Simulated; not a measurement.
# H₃S+ (triplet): one geometry, many settings at distance S1–H2 = 3.018 Å

Aim: run H₃S+ (triplet) at one geometry under a spread of methods and options, and see what each costs and gives.

Method: the settings change from run to run; program: unnamed code, Gaussian basis.

22 further runs of the same task are left out: 1 for a mislabelled method, 16 that didn't finish, 5 set aside as unsound or not needed.

## 1. The geometry

The geometry derives from a PBE0/def2-TZVP stationary point (not a proven minimum). One bond is set to the value named and the two fragments are kept rigid.

4 atoms, charge 1, spin multiplicity 3.

Atoms are counted from 1 here; the program's logs count them from 0.

Bond lengths: S1–H3 1.520 Å, S1–H4 1.520 Å. Angles: H3–S1–H4 179.9°.

## 2. HF/6-31G

File in.yaml:

```yaml
crystal:
  periodic: [false, false, false]
  atoms:
    - {symbol: S, position_ang: [0.000000, -0.086803, 0.000000]}
    - {symbol: H, position_ang: [0.000000, 2.931197, 0.000000]}
    - {symbol: H, position_ang: [0.000000, -0.084892, 1.520127]}
    - {symbol: H, position_ang: [0.000000, -0.084892, -1.520127]}
basis:
  gaussian: {orbitals: 6-31G}
total_charge: 1
magnetization: {spin_polarized: false, initial_magnetization: 2}
hamiltonian: {xc: hf}
output: {orbitals: {seedname: orbitals}}
```

Launch:

```bash
$ dft run in.yaml --threads 1 --pin off --events-out ev --progress --plain --max-ram 2393MiB
```

Output:

```text
Functional definition: HF
  name "HF"
  cite "Fock, Z. Phys. 61, 126 (1930) doi:10.1007/BF01340294"
  parent pbe
  exchange = exact_x
  correlation = 0
236 factors; integrals over basis functions are off by at most 3.1e-4 eV
mean field evaluation 1: about -10846.3759 eV, gradient 1.1e1 eV
mean field evaluation 2: about -10846.3795 eV, gradient 1.1e1 eV
mean field evaluation 4: about -10848.3229 eV, gradient 1.9e0 eV
mean field evaluation 8: about -10848.3784 eV, gradient 2.6e-1 eV
mean field evaluation 16: about -10848.3811 eV, gradient 2.6e-5 eV
mean field evaluation 32: about -10848.3658 eV, gradient 6.7e-1 eV
mean field evaluation 64: about -10848.3699 eV, gradient 7.6e-2 eV
mean field evaluation 96: about -10848.3791 eV, gradient 1.3e-1 eV
mean field -10848.38107114 eV, -398.6706510676 hartree, gradient 2.3e-6 eV, S^2 2.000000; 4 other end points of the search recorded, 0 dependent functions left out
reference -10848.38107114 eV, -398.6706510676 hartree; 10, 8 occupied and 9, 11 virtual orbitals, 236 factors
Total energy: -10848.38107114 eV, -398.6706510676 hartree
```

Wall time 0.12 s (1 thread of Intel Xeon 6975P-C, shared host).

## 3. CASSCF(4,8)/6-31G

in.yaml: that of step 2 with these lines changed.

```diff
@@ -11,3 +11,2 @@
 magnetization: {spin_polarized: false, initial_magnetization: 2}
-hamiltonian: {xc: hf}
-output: {orbitals: {seedname: orbitals}}
+correlation: {active_space: {window: {electrons: 4, orbitals: 8}}}
```

The command is unchanged.

Output:

```text
Functional definition: HF
  name "HF"
  cite "Fock, Z. Phys. 61, 126 (1930) doi:10.1007/BF01340294"
  parent pbe
  exchange = exact_x
  correlation = 0
236 factors; integrals over basis functions are off by at most 3.1e-4 eV
mean field evaluation 1: about -10846.3759 eV, gradient 1.1e1 eV
mean field evaluation 2: about -10846.3795 eV, gradient 1.1e1 eV
mean field evaluation 4: about -10848.3229 eV, gradient 1.9e0 eV
mean field evaluation 8: about -10848.3784 eV, gradient 2.6e-1 eV
mean field evaluation 16: about -10848.3264 eV, gradient 2.8e0 eV
mean field evaluation 32: about -10848.3805 eV, gradient 2.7e-1 eV
mean field evaluation 64: about -10848.3694 eV, gradient 3.6e-4 eV
mean field -10848.38107114 eV, -398.6706510676 hartree, gradient 6.4e-7 eV, S^2 2.000000; 8 other end points of the search recorded, 0 dependent functions left out
reference -10848.38107114 eV, -398.6706510676 hartree; 10, 8 occupied and 9, 11 virtual orbitals, 236 factors
state -10849.04035227 eV, -398.6948792023 hartree
Total energy: -10849.04035227 eV, -398.6948792023 hartree
```

It took 3.3 s on 1 thread of Intel Xeon 6975P-C, shared host.

From the report: 784 determinants; active occupations 1.96, 1.00, 1.00, 0.04, 0.01, 0.00, 0.00, 0.00.

## 4. CISDTQ/6-31G

in.yaml: that of step 3 with these lines changed.

```diff
@@ -8,5 +8,5 @@
 basis:
-  gaussian: {orbitals: 6-31G}
+  gaussian: {orbitals: 6-31G, point_charges: [{charge: 1.00, position_ang: [2.694, 0.490, -0.309]}]}
 total_charge: 1
 magnetization: {spin_polarized: false, initial_magnetization: 2}
-correlation: {active_space: {window: {electrons: 4, orbitals: 8}}}
+correlation: {active_space: {ras: {orbitals: [3, 2, 9], electrons: 8, max_holes: 4, max_particles: 4}, fixed_orbitals: true}}
```

Launched as before.

Output:

```text
Functional definition: HF
  name "HF"
  cite "Fock, Z. Phys. 61, 126 (1930) doi:10.1007/BF01340294"
  parent pbe
  exchange = exact_x
  correlation = 0
236 factors; integrals over basis functions are off by at most 3.1e-4 eV
mean field evaluation 1: about -10839.3000 eV, gradient 1.2e1 eV
mean field evaluation 2: about -10839.3072 eV, gradient 1.2e1 eV
mean field evaluation 4: about -10844.2461 eV, gradient 3.8e0 eV
mean field evaluation 8: about -10844.3243 eV, gradient 2.3e-1 eV
mean field evaluation 16: about -10844.2798 eV, gradient 5.8e-1 eV
mean field evaluation 32: about -10843.6099 eV, gradient 1.0e1 eV
mean field -10844.32829140 eV, -398.5217141593 hartree, gradient 2.6e-6 eV, S^2 2.000000; 5 other end points of the search recorded, 0 dependent functions left out
reference -10844.32829140 eV, -398.5217141593 hartree; 10, 8 occupied and 9, 11 virtual orbitals, 236 factors
state -10846.04589522 eV, -398.5848349354 hartree
Total energy: -10846.04589522 eV, -398.5848349354 hartree
```

Wall time 0.78 s (1 thread of Intel Xeon 6975P-C, shared host).

From the report: 260,221 determinants.

## 5. CCSDT/STO-3G

File in.yaml:

```yaml
crystal:
  periodic: [false, false, false]
  atoms:
    - {symbol: S, position_ang: [0.000000, -0.086803, 0.000000]}
    - {symbol: H, position_ang: [0.000000, 2.931197, 0.000000]}
    - {symbol: H, position_ang: [0.000000, -0.084892, 1.520127]}
    - {symbol: H, position_ang: [0.000000, -0.084892, -1.520127]}
basis:
  gaussian: {orbitals: STO-3G}
total_charge: 1
magnetization: {spin_polarized: false, initial_magnetization: 2}
hamiltonian: {xc: {name: B3LYP}, pseudopotentials: {relativity: none}}
correlation: {method: ccsdt, electrons: valence}
accuracy: high
output: {forces: true}
```

Same command.

Output (excerpt; [...] marks lines left out):

```text
Functional definition: B3LYP
  name "B3LYP"
  cite "Stephens, Devlin, Chabalowski & Frisch, J. Phys. Chem. 98, 11623 (1994) doi:10.1021/j100096a001"
  cite "Becke, Phys. Rev. A 38, 3098 (1988) doi:10.1103/PhysRevA.38.3098"
  cite "Lee, Yang & Parr, Phys. Rev. B 37, 785 (1988) doi:10.1103/PhysRevB.37.785"
  cite "Vosko, Wilk & Nusair, Can. J. Phys. 58, 1200 (1980) doi:10.1139/p80-159"
[...]
180 factors; integrals over basis functions are off by at most 1.5e-8 eV
[...]
mean field -10748.26590653 eV, -394.9914866287 hartree, gradient 1.5e-8 eV, S^2 2.000000; 2 other end points of the search recorded, 0 dependent functions left out
[...]
5 core orbitals not correlated: weight in the atoms' cores, before any rotation towards them, 1.000 or more for the frozen orbitals, at most 0.000 for the correlated occupied ones
reference -10731.14137072 eV, -394.3621715452 hartree; 5, 3 occupied and 2, 4 virtual orbitals, 180 factors
second order -0.79101934 eV of doubles, -0.24893743 eV of singles
cycle   1  -1.35897971 eV  change   -3.2e-1 eV  update   7.2e-2
[...]
cycle  36  -1.61083501 eV  change   3.3e-10 eV  update  8.8e-10
[...]
Total energy: -10732.75220573 eV, -394.4213686400 hartree
Atom 0 at     0.000000    -0.086803     0.000000 Å, force    -0.000000    -0.156914    -0.000000 eV/Å
Atom 1 at     0.000000     2.931197     0.000000 Å, force    -0.000000     0.070100    -0.000000 eV/Å
Atom 2 at     0.000000    -0.084892     1.520127 Å, force    -0.000000     0.043407    -2.569921 eV/Å
Atom 3 at     0.000000    -0.084892    -1.520127 Å, force    -0.000000     0.043407     2.569921 eV/Å
Dipole moment:    -0.000000    -0.157667    -0.000000 e Å
```

Run time: 2.1 s. Hardware: 1 thread of Intel Xeon 6975P-C, shared host.

From the report: correlation -1.6108 eV; T1 0.057; largest double amplitude 0.16. The orbitals are Kohn-Sham ones, so correlation energy and T1 don't compare with those on Hartree-Fock orbitals.

## 6. MP2 on UHF/def2-mTZVP

File in.yaml:

```yaml
crystal:
  periodic: [false, false, false]
  atoms:
    - {symbol: S, position_ang: [0.000000, -0.086803, 0.000000]}
    - {symbol: H, position_ang: [0.000000, 2.931197, 0.000000]}
    - {symbol: H, position_ang: [0.000000, -0.084892, 1.520127]}
    - {symbol: H, position_ang: [0.000000, -0.084892, -1.520127]}
basis:
  gaussian: {orbitals: def2-mTZVP}
total_charge: 1
magnetization: {spin_polarized: true, initial_magnetization: 2}
correlation: {method: mp2, electrons: valence}
```

Same command.

Output (excerpt; [...] marks lines left out):

```text
Functional definition: HF
  name "HF"
  cite "Fock, Z. Phys. 61, 126 (1930) doi:10.1007/BF01340294"
  parent pbe
[...]
303 factors; integrals over basis functions are off by at most 8.1e-4 eV
[...]
mean field -10849.65085278 eV, -398.7173146821 hartree, gradient 9.4e-7 eV, S^2 3.006943; 12 other end points of the search recorded, 0 dependent functions left out
5 core orbitals not correlated: weight in the atoms' cores, before any rotation towards them, 1.000 or more for the frozen orbitals, at most 0.000 for the correlated occupied ones
reference -10849.65085278 eV, -398.7173146821 hartree; 5, 3 occupied and 21, 23 virtual orbitals, 303 factors
second order -2.34080694 eV of doubles, -0.00000000 eV of singles
Total energy: -10851.99165972 eV, -398.8033377505 hartree
```

It took 0.36 s on 1 thread of Intel Xeon 6975P-C, shared host.

From the report: ⟨S²⟩ of the determinant 3.007 (pure triplet: 2.00). The determinant is far from a pure spin state, so its energy mixes those of several spin states (harmless only where they are near-degenerate, as at dissociation).

## 7. CCSDT(Q) on ROHF/6-31G

in.yaml: that of step 6 with these lines changed.

```diff
@@ -8,5 +8,6 @@
 basis:
-  gaussian: {orbitals: def2-mTZVP}
+  gaussian: {orbitals: 6-31G}
 total_charge: 1
-magnetization: {spin_polarized: true, initial_magnetization: 2}
-correlation: {method: mp2, electrons: valence}
+magnetization: {spin_polarized: false, initial_magnetization: 2}
+correlation: {method: ccsdt_q, electrons: all}
+scf: {lower_state_search: off}
```

Launched as before.

Output (excerpt; [...] marks lines left out):

```text
Functional definition: HF
  name "HF"
  cite "Fock, Z. Phys. 61, 126 (1930) doi:10.1007/BF01340294"
  parent pbe
[...]
381 factors; integrals over basis functions are off by at most 6.8e-8 eV
[...]
mean field -10848.38122190 eV, -398.6706566080 hartree, gradient 6.5e-7 eV, S^2 2.000000; 0 other end points of the search recorded, 0 dependent functions left out
reference -10848.38122190 eV, -398.6706566080 hartree; 10, 8 occupied and 9, 11 virtual orbitals, 381 factors
second order -1.31787729 eV of doubles, -0.02820717 eV of singles
cycle   1  -1.60207872 eV  change   -2.5e-1 eV  update   5.3e-2
[...]
cycle  20  -1.80821586 eV  change    9.9e-7 eV  update   1.5e-6
perturbative correction 0.00042171 eV, 0.0000154975 hartree
Total energy: -10850.18901606 eV, -398.7370918178 hartree
Checks for a lower state left out: stability, starts, cluster_reference, orbital_swaps, neighbouring_geometries, increment
```

Run time: 6.5 s. Hardware: 1 thread of Intel Xeon 6975P-C, shared host; peak memory 0.31 GiB.

From the report: correlation -1.8078 eV; T1 0.012; largest double amplitude 0.13.

## 8. BCCD(T) on UHF/aug-cc-pVDZ

in.yaml: that of step 7 with these lines changed.

```diff
@@ -8,6 +8,5 @@
 basis:
-  gaussian: {orbitals: 6-31G}
+  gaussian: {orbitals: aug-cc-pVDZ}
 total_charge: 1
-magnetization: {spin_polarized: false, initial_magnetization: 2}
-correlation: {method: ccsdt_q, electrons: all}
-scf: {lower_state_search: off}
+magnetization: {spin_polarized: true, initial_magnetization: 2}
+correlation: {method: bccd_t, electrons: outside_noble_gas}
```

Launched as before.

Output (excerpt; [...] marks lines left out):

```text
Functional definition: HF
  name "HF"
  cite "Fock, Z. Phys. 61, 126 (1930) doi:10.1007/BF01340294"
  parent pbe
[...]
533 factors; integrals over basis functions are off by at most 9.6e-4 eV
[...]
mean field -10849.86937272 eV, -398.7253451417 hartree, gradient 2.7e-6 eV, S^2 2.048211; 21 other end points of the search recorded, 0 dependent functions left out
determinant -10849.86937272 eV, -398.7253451417 hartree, with singles and doubles -10854.11395707 eV, -398.8813307398 hartree
determinant -10849.86247662 eV, -398.7250917150 hartree, with singles and doubles -10854.10718860 eV, -398.8810820028 hartree
determinant -10849.84814775 eV, -398.7245651387 hartree, with singles and doubles -10853.30567036 eV, -398.8516267508 hartree
determinant -10848.84037024 eV, -398.6875299982 hartree, with singles and doubles -10852.50058416 eV, -398.8220403790 hartree
[...]
determinant -10846.79975089 eV, -398.6125386204 hartree, with singles and doubles -10851.05632204 eV, -398.7689647248 hartree
determinant -10849.86937272 eV, -398.7253451417 hartree, with singles and doubles -10854.10963598 eV, -398.8811719426 hartree
determinant -10849.86247662 eV, -398.7250917150 hartree, with singles and doubles -10854.09907711 eV, -398.8807839113 hartree
5 core orbitals not correlated: weight in the atoms' cores, before any rotation towards them, 1.000 or more for the frozen orbitals, at most 0.000 for the correlated occupied ones
reference -10849.86937272 eV, -398.7253451417 hartree; 5, 3 occupied and 44, 46 virtual orbitals, 533 factors
second order -3.53722225 eV of doubles, -0.00000000 eV of singles
cycle   1  -4.24157399 eV  change   -1.3e-3 eV  update   6.1e-3
[...]
cycle  12  -4.23777570 eV  change   -1.7e-6 eV  update   6.8e-6
perturbative correction -0.12140583 eV, -0.0044615820 hartree
Total energy: -10854.22855425 eV, -398.8855421083 hartree
```

It took 7.5 s on 1 thread of Intel Xeon 6975P-C, shared host.

From the report: ⟨S²⟩ of the determinant 2.048 (pure triplet: 2.00); correlation -4.3592 eV; largest double amplitude 0.12.

## 9. CISDTQ/6-31G

in.yaml: that of step 8 with these lines changed.

```diff
@@ -8,5 +8,6 @@
 basis:
-  gaussian: {orbitals: aug-cc-pVDZ}
+  gaussian: {orbitals: 6-31G}
 total_charge: 1
-magnetization: {spin_polarized: true, initial_magnetization: 2}
-correlation: {method: bccd_t, electrons: outside_noble_gas}
+magnetization: {spin_polarized: false, initial_magnetization: 2}
+correlation: {active_space: {ras: {orbitals: [3, 2, 9], electrons: 8, max_holes: 4, max_particles: 4}, fixed_orbitals: true}}
+accuracy: high
```

Launched as before.

Output:

```text
Functional definition: HF
  name "HF"
  cite "Fock, Z. Phys. 61, 126 (1930) doi:10.1007/BF01340294"
  parent pbe
  exchange = exact_x
  correlation = 0
395 factors; integrals over basis functions are off by at most 4.4e-9 eV
mean field evaluation 1: about -10846.3936 eV, gradient 1.1e1 eV
mean field evaluation 2: about -10846.3974 eV, gradient 1.1e1 eV
mean field evaluation 4: about -10848.3220 eV, gradient 1.9e0 eV
mean field evaluation 8: about -10848.3779 eV, gradient 2.9e-1 eV
mean field evaluation 16: about -10848.3812 eV, gradient 1.5e-8 eV
mean field evaluation 32: about -10848.3717 eV, gradient 5.1e-2 eV
mean field evaluation 64: about -10848.2969 eV, gradient 1.8e0 eV
mean field evaluation 96: about -10848.3812 eV, gradient 2.0e-6 eV
mean field -10848.38122191 eV, -398.6706566083 hartree, gradient 1.6e-8 eV, S^2 2.000000; 8 other end points of the search recorded, 0 dependent functions left out
reference -10848.38122191 eV, -398.6706566083 hartree; 10, 8 occupied and 9, 11 virtual orbitals, 395 factors
state -10850.11342424 eV, -398.7343138698 hartree
Total energy: -10850.11342424 eV, -398.7343138698 hartree
```

It took 0.87 s on 1 thread of Intel Xeon 6975P-C, shared host.

From the report: 66,114 determinants.

## 10. CCSD on UHF/def2-SVPD

File in.yaml:

```yaml
crystal:
  periodic: [false, false, false]
  atoms:
    - {symbol: S, position_ang: [0.000000, -0.086803, 0.000000]}
    - {symbol: H, position_ang: [0.000000, 2.931197, 0.000000]}
    - {symbol: H, position_ang: [0.000000, -0.084892, 1.520127]}
    - {symbol: H, position_ang: [0.000000, -0.084892, -1.520127]}
basis:
  gaussian: {orbitals: def2-SVPD}
total_charge: 1
magnetization: {spin_polarized: true, initial_magnetization: 2}
hamiltonian: {pseudopotentials: {relativity: scalar}}
correlation: {method: ccsd, electrons: valence, diis_vectors: 1}
scf: {omitted_lower_state_checks: [cluster_reference]}
output: {forces: true}
```

The command is unchanged.

Output (excerpt; [...] marks lines left out):

```text
Functional definition: HF
  name "HF"
  cite "Fock, Z. Phys. 61, 126 (1930) doi:10.1007/BF01340294"
  parent pbe
[...]
486 factors; integrals over basis functions are off by at most 1.4e-3 eV
[...]
mean field -10872.66320554 eV, -399.5630030479 hartree, gradient 9.6e-7 eV, S^2 2.045961; 17 other end points of the search recorded, 0 dependent functions left out
5 core orbitals not correlated: weight in the atoms' cores, before any rotation towards them, 1.000 or more for the frozen orbitals, at most 0.000 for the correlated occupied ones
reference -10872.66320554 eV, -399.5630030479 hartree; 5, 3 occupied and 41, 43 virtual orbitals, 486 factors
second order -3.54088499 eV of doubles, -0.00000000 eV of singles
cycle   1  -4.01794230 eV  change   -4.8e-1 eV  update   5.4e-2
[...]
cycle   8  -4.24265348 eV  change   2.1e-10 eV  update   2.2e-9
[...]
Total energy: -10876.90585902 eV, -399.7189176874 hartree
Relativity: scalar
Atom 0 at     0.000000    -0.086803     0.000000 Å, force     0.000000    -0.184279    -0.000000 eV/Å
Atom 1 at     0.000000     2.931197     0.000000 Å, force    -0.000000     0.096311    -0.000000 eV/Å
Atom 2 at     0.000000    -0.084892     1.520127 Å, force    -0.000000     0.043984    -2.411178 eV/Å
Atom 3 at     0.000000    -0.084892    -1.520127 Å, force     0.000000     0.043984     2.411178 eV/Å
Dipole moment:    -0.000000    -0.117968    -0.000000 e Å
Checks for a lower state left out: cluster_reference
```

Run time: 5.5 s. Hardware: 1 thread of Intel Xeon 6975P-C, shared host.

From the report: ⟨S²⟩ of the determinant 2.046 (pure triplet: 2.00); correlation -4.2427 eV; T1 0.027; largest double amplitude 0.12.

## 11. The runs in one table

Where basis and cores are those of an earlier FCI/6-31G run (-10850.1144 eV), and the state is the same kind, the miss against it is given.

| level | correlated | functions | energy (eV) | from FCI (meV) | time |
| --- | --- | --- | --- | --- | --- |
| HF/6-31G |  | 19 | -10848.3811 | 1733.4 | 0.12 s |
| CASSCF(4,8)/6-31G |  | 19 | -10849.0404 | 1074.1 | 3.3 s |
| CISDTQ/6-31G (beside a point charge) | valence | 19 | -10846.0459 |  | 0.78 s |
| CCSDT/STO-3G (on B3LYP orbitals) | valence | 12 | -10732.7522 |  | 2.1 s |
| MP2 on UHF/def2-mTZVP | valence | 31 | -10851.9917 |  | 0.36 s |
| CCSDT(Q) on ROHF/6-31G | all | 19 | -10850.1890 |  | 6.5 s |
| BCCD(T) on UHF/aug-cc-pVDZ | outside noble gas | 54 | -10854.2286 |  | 7.5 s |
| CISDTQ/6-31G | outside noble gas | 19 | -10850.1134 | 1.0 | 0.87 s |
| CCSD on UHF/def2-SVPD (relativity set) | valence | 51 | -10876.9059 |  | 5.5 s |

## 12. What came out

```
quantity                              value
    runs                                  9
quickest                   HF/6-31G, 0.12 s
 slowest  BCCD(T) on UHF/aug-cc-pVDZ, 7.5 s
```

Total energies in different bases, with other cores or another treatment of relativity can't be set against each other. BCCD(T) on UHF/aug-cc-pVDZ took 63 times as long as HF/6-31G; the jobs differ in more than the method. Hartree-Fock, CASSCF and CASCI lack dynamic correlation by design.
